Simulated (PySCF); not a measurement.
# C₃H₃N₃: fields and orbitals, part 2 of 2

For C₃H₃N₃, the scripts below localise its valence orbitals and compute its lowest excited states.

PySCF 2.14.0; Gaussian basis, gas phase. Earlier steps stand in the parts before.

**4. Excited states (B3LYP/6-311g**)**

The input, input.py:

```python
import numpy as np
from pyscf import gto, scf, dft, tdscf
from pyscf.scf import atom_ks, atom_hf
from scipy.linalg import block_diag

def solve(mol, dm0=None, hcore=None):
    mf = (dft.UKS if mol.spin else dft.RKS)(mol, xc='b3lyp')
    mf.grids.level = 3
    mf = mf.density_fit(auxbasis='def2-universal-jkfit')
    mf.conv_tol, mf.max_cycle = 1e-8, 80
    if hcore is not None:
        mf.get_hcore = lambda *args: hcore
    mf.kernel(dm0)
    if not mf.converged:
        mf = mf.newton().run(mf.mo_coeff, mf.mo_occ, max_cycle=30)
    assert mf.converged, 'SCF not converged'
    return mf

mol = gto.M(atom='''
C      1.24165    -0.33511     0.00000
N      0.34854    -1.31019     0.00000
C     -0.91103    -0.90775     0.00000
N     -1.30892     0.35325     0.00000
C     -0.33061     1.24285     0.00000
N      0.96039     0.95693     0.00000
H      2.28727    -0.61719     0.00000
H     -1.67828    -1.67208     0.00000
H     -0.60913     2.28942     0.00000
''', basis='6-311g**', charge=0, spin=0, verbose=4)
mf = solve(mol)
td = mf.TDDFT()
td.nstates, td.singlet, td.conv_tol = 4, True, 1e-5
td.kernel()
td.analyze()
x, y = np.array([p[0] for p in td.xy]), np.array([p[1] + 0 * p[0] for p in td.xy])
f, mu = td.oscillator_strength(), td.transition_dipole()
nto = [td.get_nto(state=i + 1, verbose=4) for i in range(len(td.e))]
# spherically averaged free atoms, for the promolecule
atm = atom_ks.get_atm_nrks(mol, xc='b3lyp')
pro = block_diag(*[(atm[a[0]][2] * atm[a[0]][3]) @ atm[a[0]][2].T for a in mol._atom])
np.savez('result.npz', e=td.e, f=f, ok=td.converged, w=[n[0] for n in nto], nto=[n[1] for n in nto], x=x, y=y, c=mf.mo_coeff, occ=mf.mo_occ, eps=mf.mo_energy, pro=pro, mu=mu)
```

On the command line:

```bash
$ OMP_NUM_THREADS=1 python input.py
```

The log of the run:

```text
[ENV] PYSCF_TMPDIR <dir>
[ENV] PYSCF_MAX_MEMORY 1375
[INPUT] verbose = 4
[INPUT] num. atoms = 9
[INPUT] num. electrons = 42
[INPUT] charge = 0
[INPUT] spin (= nelec alpha-beta = 2S) = 0
[INPUT] symmetry False subgroup None
[INPUT] Mole.unit = angstrom
[INPUT] Symbol           X                Y                Z      unit          X                Y                Z       unit  Magmom
[INPUT]  1 C      1.241650000000  -0.335110000000   0.000000000000 AA    2.346378442566  -0.633266121603   0.000000000000 Bohr   0.0
[INPUT]  2 N      0.348540000000  -1.310190000000   0.000000000000 AA    0.658645143456  -2.475900271144   0.000000000000 Bohr   0.0
[INPUT]  3 C     -0.911030000000  -0.907750000000   0.000000000000 AA   -1.721597191263  -1.715398889574   0.000000000000 Bohr   0.0
[INPUT]  4 N     -1.308920000000   0.353250000000   0.000000000000 AA   -2.473500318966   0.667545753503   0.000000000000 Bohr   0.0
[INPUT]  5 C     -0.330610000000   1.242850000000   0.000000000000 AA   -0.624762354042   2.348646113916   0.000000000000 Bohr   0.0
[INPUT]  6 N      0.960390000000   0.956930000000   0.000000000000 AA    1.814874072771   1.808335620380   0.000000000000 Bohr   0.0
[INPUT]  7 H      2.287270000000  -0.617190000000   0.000000000000 AA    4.322313872934  -1.166320066820   0.000000000000 Bohr   0.0
[INPUT]  8 H     -1.678280000000  -1.672080000000   0.000000000000 AA   -3.171489560335  -3.159773258363   0.000000000000 Bohr   0.0
[INPUT]  9 H     -0.609130000000   2.289420000000   0.000000000000 AA   -1.151088874256   4.326376784102   0.000000000000 Bohr   0.0

nuclear repulsion = 213.764479719151
number of shells = 60
number of NR pGTOs = 210
number of NR cGTOs = 126
basis = 6-311g**
ecp = {}

******** <class 'pyscf.df.df_jk.DFRKS'> ********
method = DFRKS
initial guess = minao
damping factor = 0
level_shift factor = 0
DIIS = <class 'pyscf.scf.diis.CDIIS'>
diis_start_cycle = 1
diis_space = 8
diis_damp = 0
SCF conv_tol = 1e-08
SCF conv_tol_grad = None
SCF max_cycles = 80
direct_scf = False
XC library pyscf.dft.libxc version 7.0.0
    S. Lehtola, C. Steigemann, M. J.T. Oliveira, and M. A.L. Marques.,  SoftwareX 7, 1–5 (2018)
XC functionals = b3lyp
    P. J. Stephens, F. J. Devlin, C. F. Chabalowski, and M. J. Frisch.,  J. Phys. Chem. 98, 11623 (1994)
radial grids:
    Treutler-Ahlrichs [JCP 102, 346 (1995); DOI:10.1063/1.469408] (M4) radial grids

becke partition: Becke, JCP 88, 2547 (1988); DOI:10.1063/1.454033
pruning grids: <function nwchem_prune at 0xf6fbf6037600>
grids dens level: 3
symmetrized grids: False
atomic radii adjust function: <function treutler_atomic_radii_adjust at 0xf6fbf606c540>
small_rho_cutoff = 0
Set gradient conv threshold to 0.0001
Initial guess from minao.
tot grids = 113488
******** <class 'pyscf.df.df.DF'> ********
auxbasis = def2-universal-jkfit
init E= -281.59364722569
  HOMO = -0.302812598679478  LUMO = -0.0989633945934146  gap/eV = 5.54702
cycle= 1 E= -280.381368590269  delta_E= 1.21  |g|= 0.484  |ddm|= 2.68
  HOMO = -0.228089425635252  LUMO = -0.0499850467343378  gap/eV = 4.84647
cycle= 2 E= -280.323268219367  delta_E= 0.0581  |g|= 0.733  |ddm|= 0.763
  HOMO = -0.278061490256754  LUMO = -0.0599643561634241  gap/eV = 5.93473
cycle= 3 E= -280.430774128973  delta_E= -0.108  |g|= 0.0432  |ddm|= 0.42
  HOMO = -0.281769981254788  LUMO = -0.0626149981543592  gap/eV = 5.96351
cycle= 4 E= -280.431134664573  delta_E= -0.000361  |g|= 0.0088  |ddm|= 0.0323
  HOMO = -0.281732240815026  LUMO = -0.0620861823716078  gap/eV = 5.97687
cycle= 5 E= -280.431149580722  delta_E= -1.49e-05  |g|= 0.000613  |ddm|= 0.00583
  HOMO = -0.281785610015194  LUMO = -0.0621292811055246  gap/eV = 5.97715
cycle= 6 E= -280.431149657171  delta_E= -7.64e-08  |g|= 0.000219  |ddm|= 0.000531
  HOMO = -0.281775270621321  LUMO = -0.0621073796552363  gap/eV = 5.97747
cycle= 7 E= -280.431149664543  delta_E= -7.37e-09  |g|= 0.000111  |ddm|= 0.000171
  HOMO = -0.281784013932613  LUMO = -0.062113452906413  gap/eV = 5.97754
cycle= 8 E= -280.431149666898  delta_E= -2.36e-09  |g|= 4.24e-05  |ddm|= 9.09e-05
  HOMO = -0.281790392940473  LUMO = -0.0621181082715464  gap/eV = 5.97759
Extra cycle  E= -280.431149665733  delta_E= 1.17e-09  |g|= 8.24e-05  |ddm|= 8.31e-05
converged SCF energy = -280.431149665733

******** <class 'pyscf.tdscf.rks.TDDFT'> for <class 'pyscf.df.df_jk.DFRKS'> ********
nstates = 4 singlet
deg_eia_thresh = 1.000e-03
wfnsym = None
conv_tol = 1e-05
eigh lindep = 1e-12
eigh level_shift = 0
eigh max_cycle = 100

Excitation energies (eV)
[4.46503756 4.54969987 4.54973306 4.55221903]

** Singlet excitation energies and oscillator strengths **
Excited State   1:      4.46504 eV    277.68 nm  f=0.0000
      20 -> 22        0.46188
      20 -> 23        0.18982
      21 -> 22       -0.19032
      21 -> 23        0.46264
Excited State   2:      4.54970 eV    272.51 nm  f=0.0000
      20 -> 22       -0.18021
      20 -> 23        0.44486
      21 -> 22        0.47993
      21 -> 23        0.19483
Excited State   3:      4.54973 eV    272.51 nm  f=0.0000
      20 -> 22       -0.46393
      20 -> 23       -0.18590
      21 -> 22       -0.18927
      21 -> 23        0.46157
Excited State   4:      4.55222 eV    272.36 nm  f=0.0139
      20 -> 22        0.19517
      20 -> 23       -0.48020
      21 -> 22        0.44351
      21 -> 23        0.18462

** Transition electric dipole moments (AU) **
state          X           Y           Z        Dip. S.      Osc.
  1         0.0000     -0.0000      0.0000      0.0000      0.0000
  2         0.0000     -0.0000      0.0134      0.0002      0.0000
  3        -0.0000      0.0000     -0.0014      0.0000      0.0000
  4        -0.0000      0.0000      0.3525      0.1242      0.0139

** Transition velocity dipole moments (imaginary part, AU) **
state          X           Y           Z        Dip. S.      Osc.
  1        -0.0000      0.0000      0.0000      0.0000      0.0000
  2        -0.0000      0.0000      0.0028      0.0000      0.0000
  3         0.0000     -0.0000     -0.0003      0.0000      0.0000
  4        -0.0000      0.0000      0.0734      0.0054      0.0215

** Transition magnetic dipole moments (imaginary part, AU) **
state          X           Y           Z
  1         0.0003     -0.0002     -0.0000
  2         0.1777      0.4524     -0.0000
  3         0.4528     -0.1777      0.0000
  4        -0.0049     -0.0179      0.0000
State 1: 4.46504 eV  NTO largest component 0.5006868594633244
    occ-NTO: 0.995248 (MO #21)
    vir-NTO: -0.467010 (MO #22) + 0.884149 (MO #23)
State 2: 4.5497 eV  NTO largest component 0.5363238389037888
    occ-NTO: 0.999795 (MO #21)
    vir-NTO: 0.924817 (MO #22) + 0.379996 (MO #23)
State 3: 4.54973 eV  NTO largest component 0.5040746980566667
    occ-NTO: 0.767763 (MO #20) + 0.639162 (MO #21)
    vir-NTO: 0.952104 (MO #22) + -0.302861 (MO #23)
State 4: 4.55222 eV  NTO largest component 0.5372289965765357
    occ-NTO: 0.998064 (MO #20)
    vir-NTO: -0.328673 (MO #22) + 0.944234 (MO #23)
Spherically averaged atomic KS for {'H', 'N', 'C'}

******** <class 'pyscf.scf.atom_ks.AtomSphAverageRKS'> ********
method = AtomSphAverageRKS
initial guess = vsap
damping factor = 0
level_shift factor = 0
diis_start_cycle = 1
diis_space = 12
SCF conv_tol = 1e-09
SCF conv_tol_grad = None
SCF max_cycles = 50
direct_scf = True
direct_scf_tol = 1e-13
XC library pyscf.dft.libxc version 7.0.0
    S. Lehtola, C. Steigemann, M. J.T. Oliveira, and M. A.L. Marques.,  SoftwareX 7, 1–5 (2018)
XC functionals = b3lyp
    P. J. Stephens, F. J. Devlin, C. F. Chabalowski, and M. J. Frisch.,  J. Phys. Chem. 98, 11623 (1994)
radial grids:
    Treutler-Ahlrichs [JCP 102, 346 (1995); DOI:10.1063/1.469408] (M4) radial grids

becke partition: Becke, JCP 88, 2547 (1988); DOI:10.1063/1.454033
pruning grids: <function nwchem_prune at 0xf6fbf6037600>
grids dens level: 3
symmetrized grids: False
atomic radii adjust function: <function treutler_atomic_radii_adjust at 0xf6fbf606c540>
User specified grid scheme (100, 434)
small_rho_cutoff = 0
Set gradient conv threshold to 3.16228e-05
tot grids = 24752
init E= 176.042697845053
cycle= 1 E= 176.02633134466  delta_E= -0.0164  |g|=    0  |ddm|= 0.517
cycle= 2 E= 176.021515220616  delta_E= -0.00482  |g|=    0  |ddm|= 0.27
cycle= 3 E= 176.018221387164  delta_E= -0.00329  |g|=    0  |ddm|= 0.138
cycle= 4 E= 176.018069910274  delta_E= -0.000151  |g|=    0  |ddm|= 0.0483
cycle= 5 E= 176.01796843631  delta_E= -0.000101  |g|=    0  |ddm|= 0.0242
cycle= 6 E= 176.017963712888  delta_E= -4.72e-06  |g|=    0  |ddm|= 0.00853
cycle= 7 E= 176.017960563841  delta_E= -3.15e-06  |g|=    0  |ddm|= 0.00427
cycle= 8 E= 176.017960416598  delta_E= -1.47e-07  |g|=    0  |ddm|= 0.00151
cycle= 9 E= 176.01796031852  delta_E= -9.81e-08  |g|=    0  |ddm|= 0.000753
cycle= 10 E= 176.01796031393  delta_E= -4.59e-09  |g|=    0  |ddm|= 0.000266
cycle= 11 E= 176.017960310707  delta_E= -3.22e-09  |g|=    0  |ddm|= 8.83e-05
cycle= 12 E= 176.017960310637  delta_E= -6.93e-11  |g|=    0  |ddm|= 1.04e-05
Extra cycle  E= 176.017960310631  delta_E= -5.74e-12  |g|=    0  |ddm|= 9.46e-06
Atomic HF for atom  C  converged. SCF energy = 176.017960310631

******** <class 'pyscf.scf.atom_ks.AtomSphAverageRKS'> ********
method = AtomSphAverageRKS
initial guess = vsap
damping factor = 0
level_shift factor = 0
diis_start_cycle = 1
diis_space = 12
SCF conv_tol = 1e-09
SCF conv_tol_grad = None
SCF max_cycles = 50
direct_scf = True
direct_scf_tol = 1e-13
XC library pyscf.dft.libxc version 7.0.0
    S. Lehtola, C. Steigemann, M. J.T. Oliveira, and M. A.L. Marques.,  SoftwareX 7, 1–5 (2018)
XC functionals = b3lyp
    P. J. Stephens, F. J. Devlin, C. F. Chabalowski, and M. J. Frisch.,  J. Phys. Chem. 98, 11623 (1994)
radial grids:
    Treutler-Ahlrichs [JCP 102, 346 (1995); DOI:10.1063/1.469408] (M4) radial grids

becke partition: Becke, JCP 88, 2547 (1988); DOI:10.1063/1.454033
pruning grids: <function nwchem_prune at 0xf6fbf6037600>
grids dens level: 3
symmetrized grids: False
atomic radii adjust function: <function treutler_atomic_radii_adjust at 0xf6fbf606c540>
User specified grid scheme (100, 434)
small_rho_cutoff = 0
Set gradient conv threshold to 3.16228e-05
tot grids = 24536
init E= 159.37115905526
cycle= 1 E= 159.365462416685  delta_E= -0.0057  |g|=    0  |ddm|= 0.291
cycle= 2 E= 159.363572030148  delta_E= -0.00189  |g|=    0  |ddm|= 0.179
cycle= 3 E= 159.360633216542  delta_E= -0.00294  |g|=    0  |ddm|= 0.0916
cycle= 4 E= 159.360609718156  delta_E= -2.35e-05  |g|=    0  |ddm|= 0.02
cycle= 5 E= 159.360574291273  delta_E= -3.54e-05  |g|=    0  |ddm|= 0.0101
cycle= 6 E= 159.360574001372  delta_E= -2.9e-07  |g|=    0  |ddm|= 0.00223
cycle= 7 E= 159.360573565919  delta_E= -4.35e-07  |g|=    0  |ddm|= 0.00111
cycle= 8 E= 159.360573562345  delta_E= -3.57e-09  |g|=    0  |ddm|= 0.000247
cycle= 9 E= 159.360573556922  delta_E= -5.42e-09  |g|=    0  |ddm|= 9.73e-05
cycle= 10 E= 159.360573556954  delta_E= 3.27e-11  |g|=    0  |ddm|= 2.47e-05
Extra cycle  E= 159.360573556919  delta_E= -3.49e-11  |g|=    0  |ddm|= 2.45e-05
Atomic HF for atom  N  converged. SCF energy = 159.360573556919

******** <class 'pyscf.scf.atom_ks.AtomSphAverageRKS'> ********
method = AtomSphAverageRKS
initial guess = vsap
damping factor = 0
level_shift factor = 0
diis_start_cycle = 1
diis_space = 12
SCF conv_tol = 1e-09
SCF conv_tol_grad = None
SCF max_cycles = 50
direct_scf = True
direct_scf_tol = 1e-13
XC library pyscf.dft.libxc version 7.0.0
    S. Lehtola, C. Steigemann, M. J.T. Oliveira, and M. A.L. Marques.,  SoftwareX 7, 1–5 (2018)
XC functionals = b3lyp
    P. J. Stephens, F. J. Devlin, C. F. Chabalowski, and M. J. Frisch.,  J. Phys. Chem. 98, 11623 (1994)
radial grids:
    Treutler-Ahlrichs [JCP 102, 346 (1995); DOI:10.1063/1.469408] (M4) radial grids

becke partition: Becke, JCP 88, 2547 (1988); DOI:10.1063/1.454033
pruning grids: <function nwchem_prune at 0xf6fbf6037600>
grids dens level: 3
symmetrized grids: False
atomic radii adjust function: <function treutler_atomic_radii_adjust at 0xf6fbf606c540>
User specified grid scheme (100, 434)
small_rho_cutoff = 0
Set gradient conv threshold to 3.16228e-05
tot grids = 26240
init E= 213.32894859111
cycle= 1 E= 213.317220677306  delta_E= -0.0117  |g|=    0  |ddm|= 0.296
cycle= 2 E= 213.317016900344  delta_E= -0.000204  |g|=    0  |ddm|= 0.0349
cycle= 3 E= 213.317012835938  delta_E= -4.06e-06  |g|=    0  |ddm|= 0.00502
cycle= 4 E= 213.317012756006  delta_E= -7.99e-08  |g|=    0  |ddm|= 0.000701
cycle= 5 E= 213.317012754431  delta_E= -1.58e-09  |g|=    0  |ddm|= 9.85e-05
cycle= 6 E= 213.317012754405  delta_E= -2.59e-11  |g|=    0  |ddm|= 6.96e-06
Extra cycle  E= 213.3170127544  delta_E= -5.63e-12  |g|=    0  |ddm|= 5.88e-06
Atomic HF for atom  H  converged. SCF energy = 213.3170127544
```

It took 5.3 min on 1 thread of Arm Neoverse V2, shared host; peak memory 0.72 GiB.

The free atoms at the end serve only for the promolecule density; their printed energies are not used.

**5. Post-processing**

Full linear response singlet states:

| state | energy (eV) | f | leading pair's weight |
| --- | --- | --- | --- |
| S1 | 4.46 | 0.000 | 0.50 |
| S2 | 4.55 | 0.000 | 0.54 |
| S3 | 4.55 | 0.000 | 0.50 |
| S4 | 4.55 | 0.014 | 0.54 |

**6. Outcome**

What follows sums up all 2 parts.

| quantity | value |
| --- | --- |
| localised occupied orbitals above −45 eV (r2SCAN/aug-cc-pvdz) | 15 |
| lowest singlet excitation (B3LYP/6-311g**) | 4.46 eV |

In words: The geometry was not optimised at these levels.
